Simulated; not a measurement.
**Property card for BaTiO3**

BaTiO3:
```cif
data_BaO3Ti
_chemical_formula_sum 'Ti1 Ba1 O3'
_space_group_name_H-M_alt 'P 1'
_space_group_IT_number 1
_cell_length_a 3.95040
_cell_length_b 3.95040
_cell_length_c 4.13586
_cell_angle_alpha 90.000
_cell_angle_beta 90.000
_cell_angle_gamma 90.000
loop_
_space_group_symop_operation_xyz
  'x, y, z'
loop_
_atom_site_label
_atom_site_type_symbol
_atom_site_fract_x
_atom_site_fract_y
_atom_site_fract_z
_atom_site_occupancy
Ti1 Ti 0.50000 0.50000 0.45611 1
Ba1 Ba 0.00000 0.00000 0.93783 1
O1 O 0.50000 0.50000 0.89020 1
O2 O 0.50000 0.00000 0.41093 1
O3 O 0.00000 0.50000 0.41093 1
```

Space group P4mm (No. 99); conventional cell a = b = 3.9504 Å, c = 4.1359 Å, α = β = γ = 90.00°.

Method: the unnamed program at the HSE06 level (PAW). Geometry: relaxed at this level of theory. Other levels are named where they apply.

**Cell and energy**

| Quantity | Result |
|---|---|
| Volume per atom | 12.91 Å³ |
| Density | 6.00 g/cm³ |

**Electronic structure**

| Item | Value |
|---|---|
| Band gap | 3.37 eV (indirect) |
| Valence-band maximum | at A |
| Conduction-band minimum | at Γ |
| Smallest direct gap on the standard path | 3.89 eV |
| Gap with spin–orbit coupling | 3.37 eV (at the special points and the edges found without it) |

**Mechanics**

| Property | Result |
|---|---|
| Bulk modulus (Birch–Murnaghan fit) | 93.5 GPa |
| Pressure derivative B′ | 12.3 |

**Charges**

| Quantity | Value |
|---|---|
| Bader charges | Ti +2.37, Ba +1.59, O -1.34 to -1.29 e |

Measured values beside these (the calculation is for a static lattice, so differences also hold thermal and zero-point effects unless the basis says static lattice):

```tsv
quantity	measured	HSE06	basis and source
gap (eV)	3.26	3.37 (3.37 with spin–orbit coupling)	optical gap; temperature not stated; as given in Jiangang He, Cesare Franchini, Journal of Physics Condensed Matter (2017), arXiv:1706.08159
```

The HSE06 relaxation kept the symmetry of its start. No spin polarisation was allowed. The hybrid was solved on a coarse mesh, the path and, where they were found, the r²SCAN edge points; its band edges are the extreme levels among these. Spin–orbit coupling is left out wherever it is not named.

Potentials: the later of the program's two PAW sets.
